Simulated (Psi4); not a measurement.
**HNC (SMILES [C-]#[NH+]): PBE0/aug-cc-pVTZ**

What is the vertical ionisation energy of HNC at PBE0/aug-cc-pVTZ? 

Program for the calculation: Psi4 1.11.

3 further runs of the same task are left out: 1 that didn't finish, 2 set aside as unsound or not needed. Runs told in other sessions of the task aren't counted.

**The experiment to reproduce.**

NIST CCCBDB quotes, for the gas: dipole moment 3.05 D.

How close the calculation comes is told below.

## Step 1: The structure to begin with

HNC: 3 atoms, total charge 0, spin state singlet. As SMILES, `[C-]#[NH+]`. Geometry: relaxed at PBE0-D4/def2-TZVP.

Bond lengths: C1–N2 1.163 Å, N2–H3 0.997 Å. Angles: C1–N2–H3 180.0°.

## Step 2: The energy at PBE0/aug-cc-pVTZ

Contents of calc.py:

```python
import psi4

psi4.set_memory(2200000000)
psi4.set_num_threads(1)
psi4.core.set_output_file('output.dat', False)

m = psi4.geometry("""
0 1
C     -1.17818755     1.66961083    -0.45644445
N      0.05935630    -0.08328023     0.02305466
H      1.11883125    -1.58633060     0.43338979
units bohr
symmetry c1
""")

psi4.set_options({
    'basis': 'aug-cc-pVTZ',
    'puream': True,
    'e_convergence': 1e-09,
    'd_convergence': 1e-08,
    'scf_type': 'pk',
    'dft_radial_points': 99,
    'dft_spherical_points': 590,
})

energy_value = psi4.energy('PBE0')
print(f'PBE0 energy: {energy_value:.10f} Eh')
```

Started as:

```bash
$ python calc.py
```

output.dat:

```text
[...]
  Running in c1 symmetry.
[...]
  Nuclear repulsion =   24.287414512054756
[...]
  Multiplicity = 1
[...]
  Nalpha       = 7
  Nbeta        = 7
[...]
    Number of basis functions: 115
[...]
   @RKS iter   1:   -93.18521485384723   -4.58186e-01   5.07252e-03 DIIS/ADIIS
[...]
   @RKS iter   9:   -93.32171818869313   -2.28795e-12   3.39437e-09 DIIS
[...]
    Orbital Energies [Eh]
    ---------------------
    Doubly Occupied:
       1A    -14.431104     2A    -10.283570     3A     -0.984534
       4A     -0.690900     5A     -0.401620     6A     -0.401619
       7A     -0.338164
[...]
  @RKS Final Energy:   -93.32171818869313
   => Energetics <=
    Nuclear Repulsion Energy =             24.2874145120547560
    One-Electron Energy =                -173.3834227321727610
    Two-Electron Energy =                  65.2455543373527860
    DFT Exchange-Correlation Energy =      -9.4712643059279227
    Empirical Dispersion Energy =           0.0000000000000000
    VV10 Nonlocal Energy =                  0.0000000000000000
    Total Energy =                        -93.3217181886931257
[...]
 Multipole Moments:
 ------------------------------------------------------------------------------------
     Multipole            Electronic (a.u.)      Nuclear  (a.u.)        Total (a.u.)
 ------------------------------------------------------------------------------------
 L = 1.  Multiply by 2.5417464519 to convert [e a0] to [Debye]
 Dipole X            :         -0.1026603            0.8312849            0.7286247
 Dipole Y            :          0.1365250           -1.1052905           -0.9687656
 Dipole Z            :         -0.0000000           -0.0000000           -0.0000000
 Magnitude           :                                                    1.2121883
[...]
```

On the terminal:

```text
PBE0 energy: -93.3217181887 Eh
```

Wall time 8.4 s (1 thread of Intel Xeon 6975P-C (Granite Rapids), shared host); peak memory 0.75 GiB.

## Step 3: The doublet cation at the same level

Contents of chn_ase.py:

```python
import numpy as np
from ase.calculators.psi4 import Psi4
from ase import Atoms

mol = Atoms(['C', 'N', 'H'], positions=[
    [-0.623470, 0.883520, -0.241540],
    [0.031410, -0.044070, 0.012200],
    [0.592060, -0.839450, 0.229340],
])
calc = Psi4(atoms=mol, method='pbe0', basis='aug-cc-pVTZ', memory='2200MB', num_threads=1, charge=1, multiplicity=2, label='psi4-calc', reference='uks')
calc.psi4.set_options({'puream': True, 'e_convergence': 1e-09, 'd_convergence': 1e-08, 'scf_type': 'pk', 'dft_radial_points': 99, 'dft_spherical_points': 590, 'maxiter': 100})
mol.calc = calc

print(f'energy: {mol.get_potential_energy():.6f} eV')
```

Started as:

```bash
$ python chn_ase.py
```

psi4-calc.dat:

```text
[...]
  Running in c1 symmetry.
[...]
  Nuclear repulsion =   24.287414571477516
[...]
  Multiplicity = 2
[...]
  Nalpha       = 7
  Nbeta        = 6
[...]
    Number of basis functions: 115
[...]
   @UKS iter   1:   -92.74490052499577   -1.78717e-02   5.13278e-03 DIIS/ADIIS
[...]
   @UKS iter  11:   -92.87904801369248   -7.09122e-12   3.33386e-09 DIIS
[...]
   @S^2 Observed:                7.939041784E-01
[...]
    Orbital Energies [Eh]
    ---------------------
    Alpha Occupied:
       1A    -14.798375     2A    -10.738870     3A     -1.332649
       4A     -1.015855     5A     -0.813248     6A     -0.745472
       7A     -0.745472
    Alpha Virtual:
       8A     -0.346511     9A     -0.346511    10A     -0.184982
      11A     -0.148710    12A     -0.110890    13A     -0.110890
      14A     -0.096828    15A     -0.054114    16A     -0.038410
      17A     -0.038410    18A      0.001391    19A      0.001391
      20A      0.006375    21A      0.036814    22A      0.071882
      23A      0.071882    24A      0.114598    25A      0.125494
[...]
  @UKS Final Energy:   -92.87904801369248
   => Energetics <=
    Nuclear Repulsion Energy =             24.2874145714775160
    One-Electron Energy =                -168.2240994548754998
    Two-Electron Energy =                  60.2823156175907116
    DFT Exchange-Correlation Energy =      -9.2246787478852088
    Empirical Dispersion Energy =           0.0000000000000000
    VV10 Nonlocal Energy =                  0.0000000000000000
    Total Energy =                        -92.8790480136924828
  UHF NO Occupations:
  HONO-2 :    5  A 1.9890538
  HONO-1 :    6  A 1.9890538
[...]
 Multipole Moments:
 ------------------------------------------------------------------------------------
     Multipole            Electronic (a.u.)      Nuclear  (a.u.)        Total (a.u.)
 ------------------------------------------------------------------------------------
 L = 1.  Multiply by 2.5417464519 to convert [e a0] to [Debye]
 Dipole X            :         -0.6667846            0.7779449            0.1111603
 Dipole Y            :          0.9448533           -1.1030397           -0.1581864
 Dipole Z            :         -0.2583240            0.3013419            0.0430179
 Magnitude           :                                                    0.1980659
[...]
```

Standard output:

```text
energy: -2527.367629 eV
```

It took 13 s on 1 thread of Intel Xeon 6975P-C (Granite Rapids), shared host; peak memory 0.77 GiB.

## Step 4: Summary of results

Level: PBE0/aug-cc-pVTZ.

| quantity | value |
| --- | --- |
| singlet HNC: total energy | -93.32172 Eh |
| singlet HNC: dipole moment | 3.08 D |
| singlet HNC: HOMO energy | -9.20 eV |
| singlet HNC: LUMO energy | -0.18 eV |
| singlet HNC: HOMO–LUMO gap | 9.02 eV |
| doublet cation: total energy | -92.87905 Eh |
| doublet cation: HOMO energy (highest over α and β) | -20.09 eV |
| doublet cation: LUMO energy (lowest over α and β) | -14.57 eV |
| doublet cation: ⟨S²⟩ | 0.794 |
| vertical ionisation energy (to the doublet cation) | 12.046 eV |

What this shows: Removing an electron at fixed nuclei costs 12.05 eV (278 kcal/mol). −ε(HOMO) before ionisation, 9.20 eV, is 2.84 eV below this ionisation energy. At PBE0/aug-cc-pVTZ: The measured dipole moment is 3.05 D (NIST CCCBDB); the computed value is 0.03 D (1.0 %) too high.
